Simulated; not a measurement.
In DFT-LDA with PAW potentials, CaSe in the rock salt structure (Fm-3m) relaxes to a = 5.791 Å. Ca has 6 nearest neighbours from 2.90 Å (octahedral); Se has 6 nearest neighbours from 2.90 Å (octahedral). Its formation energy from the elements is -2.11 eV/atom, with no fitted shifts.

The Kohn–Sham gap is 1.71 eV (indirect). The valence maximum lies at Γ and the conduction minimum at X (3 equivalent valleys). The electron mass is 0.26, 0.26, 1.4 mₑ (principal values).

An equation-of-state fit gives a bulk modulus of 57.3 GPa. The relaxed-ion elastic constants in GPa are C11 = 133, C12 = 19.5, C44 = 28.7. The elastic constants imply a Debye temperature near 347 K. Perturbation theory gives ε∞ = 6.02. Letting the ions move raises it to ε0 = 11.8. Born charges are Ca +2.35, Se -2.35 e. The phonon dispersion is stable (no imaginary branch). Without the LO–TO term the highest mode at Γ lies at 192 cm⁻¹.

Measured, for comparison: gap (eV) 3.85 [indirect; temperature not stated; as given in arXiv:2211.14644] against 1.71 (no spin–orbit coupling); a (Å) 5.916 [room temperature; as given in M J Lucero, T M Henderson, G E Scuseria, Journal of Physics Condensed Matter (2012), arXiv:1111.4515] against 5.791; B₀ (GPa) 51.0 [temperature not stated; as given in S. C. Rakesh Roshan, N. Yedukondalu, Rajmohan Muthaiah et al., ACS Applied Energy Materials (2021), arXiv:2110.13857] against 57.3. The calculation is for a static lattice.

The cell was relaxed with LDA under the symmetry of its start. The references are the lowest solids computed at this level, not always the standard phases. Spin–orbit coupling is left out wherever it is not named.

Potentials: the later of the program's two PAW sets.
